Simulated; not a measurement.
# B2+ (quartet): wave-function methods side by side at distance B1–B2 = 1.479 Å, cc-pVQZ

How much of the correlation energy of B2+ (quartet) does each wave-function method recover here?

The runs use an electronic-structure code, Gaussian basis; cc-pVQZ, core rule «outside noble gas», up to 2 orbitals frozen.

Plan: UHF; CCSD(T) on ROHF; CCSD(T) on UHF; BCCD(T) on ROHF; CCSDT(Q) on ROHF; CCSDT(Q) on UHF; CASSCF and MRCISD+Q, 5 electrons in 8 orbitals; CASSCF and NEVPT2, 5 electrons in 8 orbitals; Full CI.

17 further runs of the same task are left out: 3 that didn't finish, 14 set aside as unsound or not needed. Runs told in other sessions of the task aren't counted.

### Step 1. The geometry

The geometry derives from a PBE0/def2-TZVP stationary point (not a proven minimum). One bond is set to the value named and the two fragments are kept rigid.

2 atoms, charge 1, spin multiplicity 4.

Atoms are counted from 1 here; the program's logs count them from 0.

Bond lengths: B1–B2 1.479 Å.

Coordinates:

```xyz
2

B     0.0000    0.0000    0.0000
B     0.0000    0.0000    1.4790
```

In the tables R marks a restricted open-shell determinant and U an unrestricted one; 'valence' is the active space of 5 electrons in 8 orbitals; energies count from the table's Hartree-Fock row.

### Step 2. UHF

in.yaml reads:

```yaml
crystal:
  periodic: [false, false, false]
  atoms:
    - {symbol: B, position_ang: [0.000000, 0.000000, 0.000000]}
    - {symbol: B, position_ang: [0.000000, 0.000000, 1.479000]}
basis:
  gaussian: {orbitals: cc-pVQZ}
total_charge: 1
magnetization: {spin_polarized: true, initial_magnetization: 3}
hamiltonian: {xc: hf}
output: {orbitals: {seedname: orbitals}}
```

On the command line:

```sh
> dft run in.yaml --threads 1 --pin off --events-out ev --progress --plain --max-ram 4096MiB --backend cpu
```

Output:

```text
Functional definition: HF
  name "HF"
  cite "Fock, Z. Phys. 61, 126 (1930) doi:10.1007/BF01340294"
  parent pbe
  exchange = exact_x
  correlation = 0
434 factors; their error is unknown
mean field evaluation 1: about -1327.3013 eV, gradient 9.3e0 eV
mean field evaluation 2: about -1327.7111 eV, gradient 2.3e0 eV
mean field evaluation 4: about -1327.8234 eV, gradient 4.3e-1 eV
mean field evaluation 8: about -1327.8304 eV, gradient 4.9e-4 eV
mean field evaluation 16: about -1328.4187 eV, gradient 1.8e0 eV
mean field evaluation 32: about -1327.3013 eV, gradient 9.3e0 eV
mean field -1328.85960028 eV, -48.8346895771 hartree, gradient 1.3e-5 eV, S^2 3.753457; 3 other end points of the search recorded, 0 dependent functions left out
reference -1328.85960028 eV, -48.8346895771 hartree; 6, 3 occupied and 104, 107 virtual orbitals, 434 factors
Total energy: -1328.85960028 eV, -48.8346895771 hartree
```

It took 1.2 s on 1 thread of AMD EPYC 7R13, shared host.

From the report: ⟨S²⟩ of the determinant 3.753 (pure quartet: 3.75).

### Step 3. CCSD(T) on ROHF

in.yaml reads:

```yaml
crystal:
  periodic: [false, false, false]
  atoms:
    - {symbol: B, position_ang: [0.000000, 0.000000, 0.000000]}
    - {symbol: B, position_ang: [0.000000, 0.000000, 1.479000]}
basis:
  gaussian: {orbitals: cc-pVQZ}
total_charge: 1
magnetization: {spin_polarized: false, initial_magnetization: 3}
correlation: {method: ccsd_t, electrons: outside_noble_gas}
```

On the command line:

```sh
> dft run in.yaml --threads 2 --pin off --events-out ev --progress --plain --max-ram 24576MiB --backend cuda --devices 0, --max-vram 18GiB
```

Output, cut to the lines that bear on the results:

```text
Functional definition: HF
  name "HF"
  cite "Fock, Z. Phys. 61, 126 (1930) doi:10.1007/BF01340294"
  parent pbe
[...]
680 factors; integrals over basis functions are off by at most 8.6e-4 eV
[...]
mean field -1328.81269019 eV, -48.8329656628 hartree, gradient 5.4e-7 eV, S^2 3.750000; 10 other end points of the search recorded, 0 dependent functions left out
[...]
determinant -1328.81269019 eV, -48.8329656628 hartree, with singles and doubles -1331.28145534 eV, -48.9236911089 hartree
determinant -1327.43117908 eV, -48.7821960659 hartree, with singles and doubles -1331.04779886 eV, -48.9151043914 hartree
determinant -1328.81269019 eV, -48.8329656628 hartree, with singles and doubles -1331.23201310 eV, -48.9218741399 hartree
determinant -1327.43117908 eV, -48.7821960659 hartree, with singles and doubles -1330.93895356 eV, -48.9111044006 hartree
determinant -1328.81269019 eV, -48.8329656628 hartree, with singles and doubles -1331.23209546 eV, -48.9218771665 hartree
determinant -1327.43117908 eV, -48.7821960659 hartree, with singles and doubles -1330.93895404 eV, -48.9111044181 hartree
[...]
2 core orbitals not correlated: weight in the atoms' cores, before any rotation towards them, 1.000 or more for the frozen orbitals, at most 0.000 for the correlated occupied ones
reference -1328.81269019 eV, -48.8329656628 hartree; 4, 1 occupied and 104, 107 virtual orbitals, 680 factors
second order -1.91342973 eV of doubles, -0.03101133 eV of singles
cycle   1  -2.41940777 eV  change   -2.5e-6 eV  update   2.1e-6
perturbative correction -0.07905812 eV, -0.0029053323 hartree
Total energy: -1331.31115608 eV, -48.9247825909 hartree
```

Run time: 19 s. Hardware: 1 × H100 (card shared with other runs) with 2 threads of AMD EPYC 7R13, shared host; peak host memory 0.84 GiB.

From the report: correlation -2.4985 eV; T1 0.018; largest double amplitude 0.08.

### Step 4. CCSD(T) on UHF

Changes to in.yaml since step 3:

```diff
@@ -8,3 +8,3 @@
 total_charge: 1
-magnetization: {spin_polarized: false, initial_magnetization: 3}
+magnetization: {spin_polarized: true, initial_magnetization: 3}
 correlation: {method: ccsd_t, electrons: outside_noble_gas}
```

Same command.

Output, cut to the lines that bear on the results:

```text
Functional definition: HF
  name "HF"
  cite "Fock, Z. Phys. 61, 126 (1930) doi:10.1007/BF01340294"
  parent pbe
[...]
680 factors; integrals over basis functions are off by at most 8.6e-4 eV
[...]
mean field -1328.85961719 eV, -48.8346901983 hartree, gradient 2.1e-6 eV, S^2 3.753457; 9 other end points of the search recorded, 0 dependent functions left out
determinant -1328.85961719 eV, -48.8346901983 hartree, with singles and doubles -1331.28002929 eV, -48.9236387024 hartree
determinant -1327.83046680 eV, -48.7968696189 hartree, with singles and doubles -1331.02248810 eV, -48.9141742381 hartree
determinant -1328.85961719 eV, -48.8346901983 hartree, with singles and doubles -1331.23458844 eV, -48.9219687821 hartree
determinant -1327.83046680 eV, -48.7968696189 hartree, with singles and doubles -1330.95614621 eV, -48.9117362188 hartree
2 core orbitals not correlated: weight in the atoms' cores, before any rotation towards them, 1.000 or more for the frozen orbitals, at most 0.000 for the correlated occupied ones
reference -1328.85961719 eV, -48.8346901983 hartree; 4, 1 occupied and 104, 107 virtual orbitals, 680 factors
second order -1.89905144 eV of doubles, -0.00000000 eV of singles
cycle   1  -2.37497190 eV  change   -6.5e-7 eV  update   2.0e-6
perturbative correction -0.07776454 eV, -0.0028577940 hartree
Total energy: -1331.31235363 eV, -48.9248265998 hartree
```

Wall time 7.5 s (1 × H100 (card shared with other runs) with 2 threads of AMD EPYC 7R13, shared host); peak host memory 0.84 GiB.

From the report: ⟨S²⟩ of the determinant 3.753 (pure quartet: 3.75); correlation -2.4527 eV; T1 0.014; largest double amplitude 0.08.

### Step 5. BCCD(T) on ROHF

Changes to in.yaml since step 4:

```diff
@@ -8,3 +8,3 @@
 total_charge: 1
-magnetization: {spin_polarized: true, initial_magnetization: 3}
-correlation: {method: ccsd_t, electrons: outside_noble_gas}
+magnetization: {spin_polarized: false, initial_magnetization: 3}
+correlation: {method: bccd_t, electrons: outside_noble_gas}
```

The command is unchanged.

Output, cut to the lines that bear on the results:

```text
Functional definition: HF
  name "HF"
  cite "Fock, Z. Phys. 61, 126 (1930) doi:10.1007/BF01340294"
  parent pbe
[...]
680 factors; integrals over basis functions are off by at most 8.6e-4 eV
[...]
mean field -1328.81269019 eV, -48.8329656628 hartree, gradient 5.4e-7 eV, S^2 3.750000; 10 other end points of the search recorded, 0 dependent functions left out
[...]
determinant -1328.81269019 eV, -48.8329656628 hartree, with singles and doubles -1331.28145534 eV, -48.9236911089 hartree
determinant -1327.43117908 eV, -48.7821960659 hartree, with singles and doubles -1331.04779886 eV, -48.9151043914 hartree
determinant -1328.81269019 eV, -48.8329656628 hartree, with singles and doubles -1331.23201310 eV, -48.9218741399 hartree
determinant -1327.43117908 eV, -48.7821960659 hartree, with singles and doubles -1330.93895356 eV, -48.9111044006 hartree
determinant -1328.81269019 eV, -48.8329656628 hartree, with singles and doubles -1331.23209546 eV, -48.9218771665 hartree
determinant -1327.43117908 eV, -48.7821960659 hartree, with singles and doubles -1330.93895404 eV, -48.9111044181 hartree
[...]
2 core orbitals not correlated: weight in the atoms' cores, before any rotation towards them, 1.000 or more for the frozen orbitals, at most 0.000 for the correlated occupied ones
reference -1328.81269019 eV, -48.8329656628 hartree; 4, 1 occupied and 104, 107 virtual orbitals, 680 factors
second order -1.91342973 eV of doubles, -0.03101133 eV of singles
cycle   1  -2.41983979 eV  change   -4.3e-4 eV  update   1.6e-3
[...]
cycle   6  -2.41937363 eV  change   -3.0e-6 eV  update   5.5e-6
perturbative correction -0.07936494 eV, -0.0029166077 hartree
Total energy: -1331.31142876 eV, -48.9247926115 hartree
```

Run time: 11 s. Hardware: 1 × H100 (card shared with other runs) with 2 threads of AMD EPYC 7R13, shared host; peak host memory 0.85 GiB.

From the report: correlation -2.4987 eV; largest double amplitude 0.08.

### Step 6. CCSDT(Q) on ROHF

Changes to in.yaml since step 5:

```diff
@@ -9,2 +9,2 @@
 magnetization: {spin_polarized: false, initial_magnetization: 3}
-correlation: {method: bccd_t, electrons: outside_noble_gas}
+correlation: {method: ccsdt_q, electrons: outside_noble_gas}
```

Same command.

Output, cut to the lines that bear on the results:

```text
Functional definition: HF
  name "HF"
  cite "Fock, Z. Phys. 61, 126 (1930) doi:10.1007/BF01340294"
  parent pbe
[...]
1283 factors; integrals over basis functions are off by at most 1.3e-7 eV
[...]
mean field -1328.81269032 eV, -48.8329656678 hartree, gradient 8.8e-7 eV, S^2 3.750000; 11 other end points of the search recorded, 0 dependent functions left out
[...]
determinant -1328.81269032 eV, -48.8329656678 hartree, with singles and doubles -1331.28145878 eV, -48.9236912350 hartree
determinant -1327.43118005 eV, -48.7821961018 hartree, with singles and doubles -1331.04780334 eV, -48.9151045561 hartree
determinant -1328.81269032 eV, -48.8329656678 hartree, with singles and doubles -1331.23201251 eV, -48.9218741183 hartree
determinant -1327.43118005 eV, -48.7821961018 hartree, with singles and doubles -1330.93895493 eV, -48.9111044507 hartree
determinant -1328.81269032 eV, -48.8329656678 hartree, with singles and doubles -1331.23209483 eV, -48.9218771434 hartree
determinant -1327.43118005 eV, -48.7821961018 hartree, with singles and doubles -1330.93895500 eV, -48.9111044534 hartree
2 core orbitals not correlated: weight in the atoms' cores, before any rotation towards them, 1.000 or more for the frozen orbitals, at most 0.000 for the correlated occupied ones
reference -1328.81269032 eV, -48.8329656678 hartree; 4, 1 occupied and 104, 107 virtual orbitals, 1283 factors
second order -1.91343250 eV of doubles, -0.03101134 eV of singles
cycle   1  -2.25565631 eV  change   -3.1e-1 eV  update   5.0e-2
[...]
cycle  15  -2.51721548 eV  change   -5.2e-7 eV  update   3.0e-7
perturbative correction -0.00198338 eV, -0.0000728880 hartree
Total energy: -1331.33188919 eV, -48.9255445185 hartree
```

Wall time 11 s (1 × H100 (card shared with other runs) with 2 threads of AMD EPYC 7R13, shared host); peak host memory 0.88 GiB.

From the report: correlation -2.5192 eV; T1 0.019; largest double amplitude 0.08.

### Step 7. CCSDT(Q) on UHF

Changes to in.yaml since step 6:

```diff
@@ -8,3 +8,3 @@
 total_charge: 1
-magnetization: {spin_polarized: false, initial_magnetization: 3}
+magnetization: {spin_polarized: true, initial_magnetization: 3}
 correlation: {method: ccsdt_q, electrons: outside_noble_gas}
```

Same command.

Output, cut to the lines that bear on the results:

```text
Functional definition: HF
  name "HF"
  cite "Fock, Z. Phys. 61, 126 (1930) doi:10.1007/BF01340294"
  parent pbe
[...]
1283 factors; integrals over basis functions are off by at most 1.3e-7 eV
[...]
mean field -1328.85961735 eV, -48.8346902042 hartree, gradient 1.5e-6 eV, S^2 3.753457; 10 other end points of the search recorded, 0 dependent functions left out
determinant -1328.85961735 eV, -48.8346902042 hartree, with singles and doubles -1331.28003281 eV, -48.9236388318 hartree
determinant -1327.83046779 eV, -48.7968696553 hartree, with singles and doubles -1331.02249228 eV, -48.9141743917 hartree
determinant -1328.85961735 eV, -48.8346902042 hartree, with singles and doubles -1331.23458794 eV, -48.9219687635 hartree
determinant -1327.83046779 eV, -48.7968696553 hartree, with singles and doubles -1330.95614695 eV, -48.9117362460 hartree
2 core orbitals not correlated: weight in the atoms' cores, before any rotation towards them, 1.000 or more for the frozen orbitals, at most 0.000 for the correlated occupied ones
reference -1328.85961735 eV, -48.8346902042 hartree; 4, 1 occupied and 104, 107 virtual orbitals, 1283 factors
second order -1.89905419 eV of doubles, -0.00000000 eV of singles
cycle   1  -2.21056884 eV  change   -3.1e-1 eV  update   5.0e-2
[...]
cycle  15  -2.47148883 eV  change   -5.0e-7 eV  update   3.0e-7
perturbative correction -0.00196388 eV, -0.0000721711 hartree
Total energy: -1331.33307005 eV, -48.9255879146 hartree
```

It took 7.5 s on 1 × H100 (card shared with other runs) with 2 threads of AMD EPYC 7R13, shared host; peak host memory 0.89 GiB.

From the report: ⟨S²⟩ of the determinant 3.753 (pure quartet: 3.75); correlation -2.4735 eV; T1 0.015; largest double amplitude 0.08.

(Part 1 of 2 ends here.)
